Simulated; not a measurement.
**AlH2I: reading failed and doubtful runs**

Aim: try 3 inputs for AlH2I as typed, read how each ends, and find what has to change.

Program: an electronic-structure code, Gaussian basis. Level of theory: the settings change from run to run. These are calculated values, not measurements.

3 further runs of the same task are left out: 3 set aside as unsound or not needed. Runs told in other sessions of the task aren't counted.

### 1 The molecule

The geometry comes from an earlier relaxation with PBE-D4 in a triple-zeta def2 set; it is a stationary point. I takes a core potential in def2 sets; no spin-orbit term is included.

4 atoms, charge 0, spin multiplicity 1.

Atoms are counted from 1 here; the program's logs count them from 0.

Bond lengths: Al1–H2 1.587 Å, Al1–H3 1.587 Å, Al1–I4 2.489 Å. Angles: H2–Al1–H3 124.5°, H2–Al1–I4 117.8°, H3–Al1–I4 117.8°.

### 2 Input 1

The input, in.yaml:

```yaml
crystal:
  periodic: [false, false, false]
  atoms:
    - {symbol: Al, position_ang: [0.129721, 0.216884, -0.001198]}
    - {symbol: H, position_ang: [1.714353, 0.130610, 0.012912]}
    - {symbol: H, position_ang: [-0.695978, 1.572045, -0.022421]}
    - {symbol: I, position_ang: [-1.148096, -1.919549, 0.010707]}
basis:
  gaussian: {orbitals: def2-TZVP, fitting: {mean_field: cc-pVTZ-jkfit}}
magnetization: {spin_polarized: true, initial_magnetization: 0}
hamiltonian: {xc: {name: SVWN5}}
scf: {omitted_lower_state_checks: [starts]}
output: {forces: true}
```

Launch:

```console
$ dft run in.yaml --threads 4 --pin off --events-out ev --progress --plain --max-ram 3916MiB
```

Log:

```text
Functional definition: SVWN5
  name "SVWN5"
  cite "Dirac, Proc. Camb. Phil. Soc. 26, 376 (1930) doi:10.1017/S0305004100016108"
  cite "Slater, Phys. Rev. 81, 385 (1951) doi:10.1103/PhysRev.81.385"
  cite "Vosko, Wilk & Nusair, Can. J. Phys. 58, 1200 (1980) doi:10.1139/p80-159"
  exchange = slater_x
  correlation = vwn5_c
these checks for a lower state are left out or cut short: starts
Error: <dir> the basis set cc-pVTZ-JKFIT has no functions for I
```

It took 0.05 s on 4 threads of Arm Neoverse V2, shared host.

**Diagnosis.** The program refused the input. The fitting set named has no entry for an element of this molecule. Cure: leave the fitting key out, or name a set that covers all elements and suits the basis.

### 3 Input 2

The input, in.yaml:

```yaml
crystal:
  periodic: [false, false, false]
  atoms:
    - {symbol: Al, position_ang: [0.129721, 0.216884, -0.001198]}
    - {symbol: H, position_ang: [1.714353, 0.130610, 0.012912]}
    - {symbol: H, position_ang: [-0.695978, 1.572045, -0.022421]}
    - {symbol: I, position_ang: [-1.148096, -1.919549, 0.010707]}
basis:
  gaussian: {orbitals: def2-TZVP}
hamiltonian: {xc: {name: B3LYP-D3}}
scf: {omitted_lower_state_checks: [starts]}
output: {forces: true}
```

Same command.

Log:

```text
Error: YAML parse error: error: line 10 column 19: hamiltonian.xc: no functional is named "B3LYP-D3"; the names, which are not case-sensitive, are SVWN5, SPW92, PBE, PBE0, PBEsol, revPBE, revPBE0, RPBE, rPW86-PBE, HSE06, wPBEh, LC-wPBE, HISS, HF, BLYP, B3LYP, B3LYP5, BHLYP, CAM-B3LYP, r2SCAN, r2SCANh, r2SCAN0, r2SCAN50, B97, wB97, wB97X, wB97X-V, B97M-V, wB97M-V, B2PLYP, B2GP-PLYP, PBE0-DH, PBE-QIDH
  --> <input>:10:19
   |
 8 | basis:
 9 |   gaussian: {orbitals: def2-TZVP}
10 | hamiltonian: {xc: {name: B3LYP-D3}}
   |                   ^ hamiltonian.xc: no functional is named "B3LYP-D3"; the names, which are not case-sensitive, are SVWN5, SPW92, PBE, PBE0, PBEsol, revPBE, revPBE0, RPBE, rPW86-PBE, HSE06, wPBEh, LC-wPBE, HISS, HF, BLYP, B3LYP, B3LYP5, BHLYP, CAM-B3LYP, r2SCAN, r2SCANh, r2SCAN0, r2SCAN50, B97, wB97, wB97X, wB97X-V, B97M-V, wB97M-V, B2PLYP, B2GP-PLYP, PBE0-DH, PBE-QIDH
11 | scf: {omitted_lower_state_checks: [starts]}
12 | output: {forces: true}
   |
```

Wall time 0.05 s (4 threads of Arm Neoverse V2, shared host).

Diagnosis: The program refused the input. The method's name isn't one that the program takes here. Fix: name a functional that the program knows.

### 4 Input 3

The input, in.yaml:

```yaml
crystal:
  periodic: [false, false, false]
  atoms:
    - {symbol: Al, position_ang: [0.125098, 0.197517, -0.033938]}
    - {symbol: H, position_ang: [1.729647, 0.152218, 0.053117]}
    - {symbol: H, position_ang: [-0.648765, 1.569131, 0.025587]}
    - {symbol: I, position_ang: [-1.194312, -1.926930, 0.015937]}
basis:
  gaussian: {orbitals: def2-SVPD}
hamiltonian: {xc: {name: HF}, dispersion: rvv10}
scf: {omitted_lower_state_checks: [starts]}
```

Launched as before.

Log:

```text
Error: inconsistent input (hamiltonian.dispersion, hamiltonian.xc): `dispersion: rvv10` has no transferable b for PBE exchange — Sabatini et al. (2013) fitted b=6.3 to rPW86, and the PBE refits of Peng & Perdew (2017) are task-dependent (b=6.6 S22 / b=10.0 layered). Use `xc: {exchange: rpw86, correlation: pbe}` for the original rVV10 or `xc: r2scan` for the r²SCAN+rVV10 pairing
```

Run time: 0.05 s. Hardware: 4 threads of Arm Neoverse V2, shared host.

Diagnosis: Refused before any calculation. The dispersion term doesn't go with the functional. Its coordinates are also moved off the relaxed structure (shortest distance 1.58 Å, against 1.59 Å), and have to be restored too. To mend it, leave the dispersion key out, or pick one that has parameters for this functional.

### 5 How the tries ended

```tsv
input	level	ended	cause	time
1	SVWN5/def2-TZVP	refused	the fitting set named has no entry for an element of this molecule	0.05 s
2	B3LYP-D3/def2-TZVP	refused	the method's name isn't one that the program takes here	0.05 s
3	HF/def2-SVPD	refused	the dispersion term doesn't go with the functional	0.05 s
```

**Reading.** 3 refused. A refusal costs next to no computing time.
